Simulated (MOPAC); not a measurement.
# C4H10O (SMILES CCC(C)O): PM6

Aim: the adiabatic ionisation energy of C4H10O at PM6, from 2 runs. 

The calculation is run with MOPAC 23.2.5.

6 further runs of the same task are left out: 6 set aside as unsound or not needed.

**Measured values to compare with.**

CRC Handbook of Chemistry and Physics quotes, for the gas at 298.15 K: heat of formation -70 kcal/mol.

The results are compared with them further down.

## 1. The molecule

C4H10O has 15 atoms, charge 0, and is taken as a singlet. As SMILES, `CCC(C)O`. All atoms were displaced at random from a relaxed shape. The run starts from this shape.

Bond lengths: C1–C2 1.531 Å, C2–C3 1.511 Å, C3–C4 1.509 Å, C3–O5 1.431 Å, C1–H6 1.071 Å, C1–H7 1.107 Å, C1–H8 1.096 Å, C2–H9 1.099 Å, C2–H10 1.096 Å, C3–H11 1.121 Å, C4–H12 1.098 Å, C4–H13 1.078 Å, C4–H14 1.108 Å, O5–H15 0.957 Å. Some angles: C1–C2–C3 114.0°, C2–C3–C4 112.3°, C2–C3–O5 112.6°, C4–C3–O5 106.6°, C1–C2–H9 108.4°, C1–C2–H10 110.0°, C3–C2–H9 108.2°, C3–C2–H10 109.0°, C2–C1–H6 112.1°, C2–C1–H7 109.6°.

## 2. A structure relaxation at PM6

Contents of mol.mop:

```
PM6 GNORM=0.01 CYCLES=300 SINGLET BONDS PRECISE DISP AUX(PRECISION=6) T=10M THREADS=1
C4H10O charge 0

C     -0.352221     1.897747     0.156550
C      0.249402     0.552770     0.571651
C      0.027832    -0.554711    -0.431997
C      0.642712    -1.860374     0.009805
O     -1.359489    -0.815711    -0.666254
H     -0.105512     2.679123     0.846468
H      0.072030     2.209057    -0.817524
H     -1.442412     1.846874     0.058442
H     -0.205483     0.247541     1.524868
H      1.324609     0.662561     0.751142
H      0.511605    -0.249721    -1.396660
H      0.162860    -2.188176     0.941019
H      1.703626    -1.772474     0.177518
H      0.478431    -2.653624    -0.745848
H     -1.727016     0.001557    -1.002836
```

Launch:

```sh
$ mopac mol.mop
```

mol.out:

```text
MOPAC v23.2.5
PM6 CALCULATION RESULTS
[...]
 *  GNORM      - EXIT WHEN GRADIENT NORM DROPS BELOW 0.010
[...]
           Empirical Formula: C4 H10 O  =    15 atoms
      MOLECULAR POINT GROUP   :   C1
[...]
 CYCLE:     1 TIME:   0.003 TIME LEFT: 10.00M  GRAD.:    58.727 HEAT: -66.55157
[...]
 CYCLE:    88 TIME:   0.001 TIME LEFT: 10.00M  GRAD.:     0.010 HEAT: -69.45587
[...]
     SCF FIELD WAS ACHIEVED
[...]
                              SUM =        -69.45587 KCAL/MOL = FINAL HEAT OF FORMATION
          TOTAL ENERGY            =       -918.23326 EV
          ELECTRONIC ENERGY       =      -3604.74993 EV
          CORE-CORE REPULSION     =       2686.51667 EV
          COSMO AREA              =        124.53 SQUARE ANGSTROMS
          COSMO VOLUME            =        112.58 CUBIC ANGSTROMS
          GRADIENT NORM           =          0.00995          =       0.00257 PER ATOM
          IONIZATION POTENTIAL    =         10.278107 EV
          HOMO LUMO ENERGIES (EV) =        -10.278  2.924
          NO. OF FILLED LEVELS    =         16
          MOLECULAR WEIGHT        =         74.1224         POINT GROUP:  C1
[...]
              NET ATOMIC CHARGES AND DIPOLE CONTRIBUTIONS
  ATOM NO.   TYPE          CHARGE      No. of ELECS.   s-Pop       p-Pop
    1          C          -0.449847        4.4498     1.08018     3.36967
    2          C          -0.335728        4.3357     1.09638     3.23935
    3          C           0.239911        3.7601     1.09343     2.66666
    4          C          -0.525478        4.5255     1.09080     3.43467
    5          O          -0.585239        6.5852     1.82002     4.76522
    6          H           0.150531        0.8495     0.84947
    7          H           0.148880        0.8511     0.85112
    8          H           0.141906        0.8581     0.85809
    9          H           0.155261        0.8447     0.84474
   10          H           0.149284        0.8507     0.85072
   11          H           0.100845        0.8992     0.89915
   12          H           0.169279        0.8307     0.83072
[...]
 DIPOLE           X         Y         Z       TOTAL
 POINT-CHG.     1.511     1.448     0.356     2.123
 HYBRID        -0.369     0.253     0.090     0.456
 SUM            1.143     1.700     0.446     2.096
[...]
 * JOB ENDED NORMALLY *
[...]
```

Wall time 0.18 s (1 thread of Arm Neoverse V2, shared host).

The path in brief:

```
step  energy from the first frame kept (eV)  largest force (eV/Å)
   0                                 0.0000                1.3721
   4                                -0.0874                0.5749
   8                                -0.1060                0.2372
  12                                -0.1105                0.1431
  16                                -0.1143                0.0468
  20                                -0.1160                0.0544
  24                                -0.1173                0.1455
  28                                -0.1183                0.0348
  32                                -0.1193                0.0524
  36                                -0.1217                0.0566
  40                                -0.1233                0.0447
  44                                -0.1243                0.0237
  48                                -0.1254                0.0190
  52                                -0.1255                0.0052
  56                                -0.1256                0.0067
  60                                -0.1258                0.0161
  64                                -0.1259                0.0042
  68                                -0.1259                0.0016
  72                                -0.1259                0.0005
  76                                -0.1259                0.0005
  80                                -0.1259                0.0011
  84                                -0.1259                0.0013
  87                                -0.1259                0.0003
```

After the run. Bond lengths: C1–C2 1.524 Å, C2–C3 1.538 Å, C3–C4 1.524 Å, C3–O5 1.447 Å, C1–H6 1.097 Å, C1–H7 1.097 Å, C1–H8 1.096 Å, C2–H9 1.109 Å, C2–H10 1.108 Å, C3–H11 1.114 Å, C4–H12 1.097 Å, C4–H13 1.093 Å, C4–H14 1.100 Å, O5–H15 0.973 Å. Some angles: C1–C2–C3 112.3°, C2–C3–C4 112.8°, C2–C3–O5 110.5°, C4–C3–O5 103.8°, C1–C2–H9 110.2°, C1–C2–H10 109.8°, C3–C2–H9 109.2°, C3–C2–H10 109.6°, C2–C1–H6 111.0°, C2–C1–H7 111.8°.

## 3. The doublet cation: a geometry optimisation at PM6

Contents of input.mop:

```
PM6 DISP GNORM=0.05 UHF CHARGE=1 CYCLES=300 AUX(PRECISION=6) THREADS=1
optimise of C4H10O

C     -0.245911 1     1.932703 1     0.097112 1
C      0.145062 1     0.556890 1     0.624293 1
C      0.017317 1    -0.537595 1    -0.448081 1
C      0.693429 1    -1.842215 1    -0.043966 1
O     -1.369770 1    -0.908397 1    -0.629758 1
H     -0.155276 1     2.694826 1     0.881048 1
H      0.395276 1     2.246672 1    -0.735428 1
H     -1.282553 1     1.957697 1    -0.257487 1
H     -0.484692 1     0.288183 1     1.496585 1
H      1.184278 1     0.582365 1     1.006598 1
H      0.384497 1    -0.181383 1    -1.437310 1
H      0.357470 1    -2.180811 1     0.943979 1
H      1.782678 1    -1.751053 1    -0.027853 1
H      0.424470 1    -2.641746 1    -0.749393 1
H     -1.938031 1    -0.119413 1    -0.664949 1
```

Launch:

```sh
$ mopac input.mop
```

input.out:

```text
MOPAC v23.2.5
PM6 CALCULATION RESULTS
[...]
 *  GNORM      - EXIT WHEN GRADIENT NORM DROPS BELOW 0.050
[...]
           Empirical Formula: C4 H10 O  =    15 atoms
      MOLECULAR POINT GROUP   :   C1
[...]
 CYCLE:     1 TIME:   0.006 TIME LEFT:  2.00D  GRAD.:    81.733 HEAT:  155.8215
[...]
 CYCLE:   100 TIME:   0.002 TIME LEFT:  2.00D  GRAD.:     0.022 HEAT:  149.0895
[...]
     SCF FIELD WAS ACHIEVED
[...]
                              SUM =        149.08949 KCAL/MOL = FINAL HEAT OF FORMATION
          TOTAL ENERGY            =       -908.75624 EV
          ELECTRONIC ENERGY       =      -3603.99545 EV
          CORE-CORE REPULSION     =       2695.23921 EV
          COSMO AREA              =        123.76 SQUARE ANGSTROMS
          COSMO VOLUME            =        111.10 CUBIC ANGSTROMS
          GRADIENT NORM           =          0.02230          =       0.00576 PER ATOM
          IONIZATION POTENTIAL    =         16.787728 EV
          ALPHA SOMO LUMO (EV)    =        -16.788 -4.643
          BETA  SOMO LUMO (EV)    =        -16.886 -8.483
          NO. OF ALPHA ELECTRONS  =         16
          NO. OF BETA  ELECTRONS  =         15
          MOLECULAR WEIGHT        =         74.1224         POINT GROUP:  C1
[...]
              NET ATOMIC CHARGES AND DIPOLE CONTRIBUTIONS
  ATOM NO.   TYPE          CHARGE      No. of ELECS.   s-Pop       p-Pop
    1          C          -0.470991        4.4710     1.08371     3.38728
    2          C          -0.321135        4.3211     1.09688     3.22426
    3          C           0.112020        3.8880     1.13879     2.74919
    4          C          -0.519596        4.5196     1.09380     3.42580
    5          O          -0.017778        6.0178     1.87392     4.14386
    6          H           0.210520        0.7895     0.78948
    7          H           0.185494        0.8145     0.81451
    8          H           0.135627        0.8644     0.86437
    9          H           0.202392        0.7976     0.79761
   10          H           0.205619        0.7944     0.79438
   11          H           0.279726        0.7203     0.72027
   12          H           0.218947        0.7811     0.78105
[...]
 DIPOLE           X         Y         Z       TOTAL
 POINT-CHG.     0.058    -0.187    -0.972     0.992
 HYBRID        -0.482     0.170    -0.165     0.537
 SUM           -0.424    -0.017    -1.137     1.214
[...]
                    (S**2)  =    0.764749
[...]
 * JOB ENDED NORMALLY *
[...]
```

It took 0.28 s on 1 thread of Arm Neoverse V2, shared host.

The path in brief:

| step | energy from the first frame kept (eV) | largest force (eV/Å) |
| --- | --- | --- |
| 0 | 0.0000 | 1.9965 |
| 4 | -0.1871 | 0.6487 |
| 8 | -0.2482 | 0.4353 |
| 12 | -0.2592 | 0.2299 |
| 16 | -0.2620 | 0.0395 |
| 20 | -0.2629 | 0.0259 |
| 24 | -0.2636 | 0.0280 |
| 28 | -0.2653 | 0.0271 |
| 32 | -0.2688 | 0.0489 |
| 36 | -0.2748 | 0.0786 |
| 40 | -0.2777 | 0.0415 |
| 44 | -0.2790 | 0.0328 |
| 48 | -0.2811 | 0.0605 |
| 52 | -0.2863 | 0.0704 |
| 56 | -0.2892 | 0.0399 |
| 60 | -0.2899 | 0.0254 |
| 64 | -0.2907 | 0.0369 |
| 68 | -0.2910 | 0.0104 |
| 72 | -0.2909 | 0.0254 |
| 76 | -0.2912 | 0.0135 |
| 80 | -0.2915 | 0.0121 |
| 84 | -0.2919 | 0.0064 |
| 88 | -0.2919 | 0.0132 |
| 92 | -0.2919 | 0.0025 |
| 96 | -0.2919 | 0.0015 |
| 99 | -0.2919 | 0.0004 |

After the run. Bond lengths: C1–C2 1.519 Å, C2–C3 1.519 Å, C3–C4 1.506 Å, C3–O5 1.398 Å, C1–H6 1.108 Å, C1–H7 1.101 Å, C1–H8 1.106 Å, C2–H9 1.119 Å, C2–H10 1.118 Å, C3–H11 1.205 Å, C4–H12 1.108 Å, C4–H13 1.106 Å, C4–H14 1.106 Å, O5–H15 1.073 Å. Some angles: C1–C2–C3 112.1°, C2–C3–C4 119.0°, C2–C3–O5 115.9°, C4–C3–O5 109.3°, C1–C2–H9 110.6°, C1–C2–H10 110.6°, C3–C2–H9 109.5°, C3–C2–H10 110.4°, C2–C1–H6 110.9°, C2–C1–H7 113.1°.

## 4. Results

At PM6:

| quantity | value |
| --- | --- |
| run 1, PM6: total energy at the end | -33.74445 Eh |
| run 1, PM6: dipole moment | 2.10 D |
| run 1, PM6: HOMO energy | -10.28 eV |
| run 1, PM6: LUMO energy | 2.92 eV |
| run 1, PM6: HOMO–LUMO gap | 13.20 eV |
| run 1, PM6: heat of formation | -69.5 kcal/mol |
| doublet cation: total energy at the end | -33.39618 Eh |
| doublet cation: HOMO energy (over α and β) | -16.79 eV |
| doublet cation: LUMO energy (over α and β) | -8.48 eV |
| doublet cation: heat of formation | 149.1 kcal/mol |
| doublet cation: ⟨S²⟩ | 0.765 |
| adiabatic ionisation energy (to the doublet cation, no zero-point term) | 9.477 eV |

What this shows: The adiabatic ionisation energy (to the doublet cation, no zero-point term) is 9.48 eV (219 kcal/mol). The optimisation (run 1, PM6) took 87 steps and changed the energy by -0.126 eV. The measured heat of formation at 298 K is -70.0 kcal/mol (CRC Handbook of Chemistry and Physics); the method is off by +0.5 kcal/mol. The optimisation (doublet cation) took 99 steps and changed the energy by -0.292 eV.
